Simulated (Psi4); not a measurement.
# C2H7N (SMILES CNC) at HSE06/cc-pVDZ

Aim: the energy change on altering one bond length of C2H7N at HSE06/cc-pVDZ, from 2 runs. The job is set up through a QCSchema input.

The calculation is run with Psi4 1.11.

**What was measured.**

From NIST CCCBDB, for the gas: dipole moment 1.03 D.

The runs below are set against these values where they give the same quantity.

## (1) The structure to begin with

C2H7N: 10 atoms, total charge 0, spin state singlet. As SMILES, `CNC`. The shape is that of a PBE0-D4/def2-TZVP optimisation.

Bond lengths: C1–N2 1.445 Å, N2–C3 1.445 Å, C1–H4 1.092 Å, C1–H5 1.094 Å, C1–H6 1.104 Å, N2–H7 1.011 Å, C3–H8 1.094 Å, C3–H9 1.092 Å, C3–H10 1.104 Å. Some angles: C1–N2–C3 112.8°, C1–N2–H7 109.8°, C3–N2–H7 109.8°, N2–C1–H4 110.0°, N2–C1–H5 109.4°, N2–C1–H6 114.0°, N2–C3–H8 109.4°, N2–C3–H9 110.0°, N2–C3–H10 114.0°, H4–C1–H5 107.5°.

## (2) Energy and forces at HSE06/cc-pVDZ

c2h7n.json

```json
{
 "schema_name": "qcschema_input",
 "schema_version": 1,
 "molecule": {
  "schema_name": "qcschema_molecule",
  "schema_version": 2,
  "symbols": ["C", "N", "C", "H", "H", "H", "H", "H", "H", "H"],
  "geometry": [-1.61892837, 0.76968545, -1.41502692, -0.86908504, -0.32956824, 0.96848464, 1.78730297, -0.95223299, 1.05541204, -3.61051073, 1.30485589, -1.34926445, -1.39972014, -0.63268031, -2.918682, -0.50720249, 2.4473843, -1.96323647, -1.30221027, 0.86341587, 2.39730656, 2.18886977, -2.44681739, -0.31577324, 2.28165532, -1.67373043, 2.92435118, 3.04945105, 0.64949887, 0.61642866],
  "molecular_charge": 0,
  "molecular_multiplicity": 1,
  "fix_symmetry": "c1",
  "fix_com": true,
  "fix_orientation": true
 },
 "driver": "gradient",
 "model": {
  "method": "hse06",
  "basis": "cc-pVDZ"
 },
 "keywords": {
  "reference": "rks",
  "puream": true,
  "e_convergence": 1e-09,
  "d_convergence": 1e-08,
  "scf_type": "pk",
  "dft_radial_points": 99,
  "dft_spherical_points": 590,
  "scf_properties": ["MAYER_INDICES", "WIBERG_LOWDIN_INDICES", "QUADRUPOLE"]
 }
}
```

The run is started by

```console
$ psi4 --qcschema c2h7n.json -n 1 --memory 1600MB
```

stdout:

```text
[...]
  Running in c1 symmetry.
[...]
  Nuclear repulsion =   84.520059226604715
[...]
  Multiplicity = 1
[...]
  Nalpha       = 13
  Nbeta        = 13
[...]
    Number of basis functions: 77
[...]
   @RKS iter   1:  -134.71548245871540   -1.73186e-01   9.64217e-03 DIIS/ADIIS
[...]
   @RKS iter  10:  -135.01015486245879   -1.67120e-11   3.51953e-09 DIIS
[...]
    Orbital Energies [Eh]
    ---------------------
    Doubly Occupied:
       1A    -14.355180     2A    -10.226659     3A    -10.226646
       4A     -0.906580     5A     -0.701129     6A     -0.624664
       7A     -0.483888     8A     -0.435191     9A     -0.429691
      10A     -0.376087    11A     -0.355334    12A     -0.352798
      13A     -0.209566
[...]
  @RKS Final Energy:  -135.01015486245879
   => Energetics <=
    Nuclear Repulsion Energy =             84.5200592266047153
    One-Electron Energy =                -348.3066692026221745
    Two-Electron Energy =                 144.5576863597419788
    DFT Exchange-Correlation Energy =     -15.7812312461833137
    Empirical Dispersion Energy =           0.0000000000000000
    VV10 Nonlocal Energy =                  0.0000000000000000
    Total Energy =                       -135.0101548624588190
[...]
 Multipole Moments:
 ------------------------------------------------------------------------------------
     Multipole            Electronic (a.u.)      Nuclear  (a.u.)        Total (a.u.)
 ------------------------------------------------------------------------------------
 L = 1.  Multiply by 2.5417464519 to convert [e a0] to [Debye]
 Dipole X            :          4.4904436           -4.3730152            0.1174285
 Dipole Y            :          3.2028860           -2.8903361            0.3125499
 Dipole Z            :         -3.9569165            4.0128334            0.0559169
 Magnitude           :                                                    0.3385315
 L = 2.  Multiply by 1.3450342976 to convert [e a0^2] to [Debye ang]
 Quadrupole XX       :        -91.8552562           76.4237112          -15.4315450
 Quadrupole XY       :         27.8730140          -29.0683218           -1.1953077
[...]
  -Total Gradient:
     Atom            X                  Y                   Z
    ------   -----------------  -----------------  -----------------
       1       -0.002452203560     0.001324303271    -0.006254897380
       2        0.001001846337     0.006627223465     0.003240800494
       3        0.006127904407    -0.003032477017    -0.000112892768
       4        0.005566083442    -0.001503444824     0.000095907121
       5       -0.000511532238     0.003671863271     0.004470920615
       6       -0.002714878161    -0.004950825162     0.002465038074
       7        0.000566276688    -0.004375363950    -0.003822926439
       8       -0.001503275848     0.004191169633     0.003789597005
       9       -0.001597969570     0.002104332013    -0.005055042303
      10       -0.004479024126    -0.004044708605     0.001187458805
[...]
```

Wall time 79 s (1 thread of Intel Xeon Platinum 8259CL at 2.50GHz (Skylake/Cascade Lake), shared host); peak memory 0.96 GiB.

## (3) The distorted shape at the same level

input.json

```json
{
 "schema_name": "qcschema_input",
 "schema_version": 1,
 "molecule": {
  "schema_name": "qcschema_molecule",
  "schema_version": 2,
  "symbols": ["C", "N", "C", "H", "H", "H", "H", "H", "H", "H"],
  "geometry": [-2.25003454, -0.03122206, -1.19552389, -1.50019121, -1.13047574, 1.18798767, 1.1561968, -1.7531405, 1.27491507, -4.2416169, 0.50394838, -1.12976143, -2.03082631, -1.43358781, -2.69917897, -1.13830866, 1.6464768, -1.74373344, -1.93331644, 0.06250836, 2.61680959, 1.55776361, -3.24772489, -0.09627021, 1.65054916, -2.47463793, 3.14385421, 3.04945105, 0.64949887, 0.61642866],
  "molecular_charge": 0,
  "molecular_multiplicity": 1,
  "fix_symmetry": "c1",
  "fix_com": true,
  "fix_orientation": true
 },
 "driver": "gradient",
 "model": {
  "method": "hse06",
  "basis": "cc-pVDZ"
 },
 "keywords": {
  "reference": "rks",
  "puream": true,
  "e_convergence": 1e-09,
  "d_convergence": 1e-08,
  "scf_type": "pk",
  "dft_radial_points": 99,
  "dft_spherical_points": 590,
  "scf_properties": ["MAYER_INDICES", "WIBERG_LOWDIN_INDICES", "LOWDIN_CHARGES"]
 }
}
```

The run is started by

```console
$ psi4 --qcschema input.json -n 1 --memory 1600MB
```

stdout:

```text
[...]
  Running in c1 symmetry.
[...]
  Nuclear repulsion =   82.958144769355826
[...]
  Multiplicity = 1
[...]
  Nalpha       = 13
  Nbeta        = 13
[...]
    Number of basis functions: 77
[...]
   @RKS iter   1:  -134.61965757556587   -2.35580e-01   9.82287e-03 ADIIS/DIIS
[...]
   @RKS iter  11:  -134.94624963914012   -4.23483e-12   8.45449e-09 DIIS
[...]
    Orbital Energies [Eh]
    ---------------------
    Doubly Occupied:
       1A    -14.382091     2A    -10.268910     3A    -10.235366
       4A     -0.921708     5A     -0.703356     6A     -0.624779
       7A     -0.493978     8A     -0.443346     9A     -0.419672
      10A     -0.370009    11A     -0.366570    12A     -0.325024
      13A     -0.219987
[...]
  @RKS Final Energy:  -134.94624963914012
   => Energetics <=
    Nuclear Repulsion Energy =             82.9581447693558260
    One-Electron Energy =                -344.9473526777388770
    Two-Electron Energy =                 142.7157759381697133
    DFT Exchange-Correlation Energy =     -15.6728176689268164
    Empirical Dispersion Energy =           0.0000000000000000
    VV10 Nonlocal Energy =                  0.0000000000000000
    Total Energy =                       -134.9462496391401487
[...]
 Multipole Moments:
 ------------------------------------------------------------------------------------
     Multipole            Electronic (a.u.)      Nuclear  (a.u.)        Total (a.u.)
 ------------------------------------------------------------------------------------
 L = 1.  Multiply by 2.5417464519 to convert [e a0] to [Debye]
 Dipole X            :         19.8318695          -20.1506694           -0.3187999
 Dipole Y            :         22.9663489          -22.9130238            0.0533251
 Dipole Z            :         -9.4104125            9.5004092            0.0899967
 Magnitude           :                                                    0.3355240
[...]
  -Total Gradient:
     Atom            X                  Y                   Z
    ------   -----------------  -----------------  -----------------
       1        0.002123106130     0.002246035539    -0.001519948236
       2       -0.030009197642     0.001247795841     0.005912360071
       3       -0.006011321645    -0.047751729631     0.010085447121
       4        0.005719692207    -0.000880879595    -0.000205019027
       5       -0.000612680606     0.003219991130     0.003920278856
       6       -0.003921526019    -0.003222952678    -0.000739631299
       7        0.001167318206    -0.003163051160    -0.005158806995
       8       -0.006679703482    -0.004687823358     0.008146659621
       9       -0.006307431382    -0.006302934269    -0.005139289356
      10        0.044531853992     0.059302942350    -0.015298246026
[...]
```

It took 88 s on 1 thread of Intel Xeon Platinum 8259CL at 2.50GHz (Skylake/Cascade Lake), shared host; peak memory 0.96 GiB.

## (4) Results

At HSE06/cc-pVDZ:

```
                                                          quantity          value
                                         first shape: total energy  -135.01015 Eh
                                        first shape: dipole moment         0.86 D
                                          first shape: HOMO energy       -5.70 eV
                                          first shape: LUMO energy        1.61 eV
                                        first shape: HOMO–LUMO gap        7.32 eV
                             first shape: largest force on an atom     0.383 eV/Å
                                     distorted shape: total energy  -134.94625 Eh
                                    distorted shape: dipole moment         0.85 D
                                      distorted shape: HOMO energy       -5.99 eV
                                      distorted shape: LUMO energy        0.14 eV
                                    distorted shape: HOMO–LUMO gap        6.12 eV
                         distorted shape: largest force on an atom     3.894 eV/Å
energy change with the C3–H10 bond stretched from 1.104 to 1.656 Å       1.739 eV
```

**Reading.** With the C3–H10 bond stretched from 1.104 to 1.656 Å the energy rises by 1.74 eV (168 kJ/mol). The first shape isn't relaxed at this level, so the change isn't measured from a minimum. The largest force (first shape) is 0.38 eV/Å: the shape isn't a stationary point for this species at this level. The measured dipole moment is 1.03 D (NIST CCCBDB); the computed value is 0.17 D (16 %) too low.
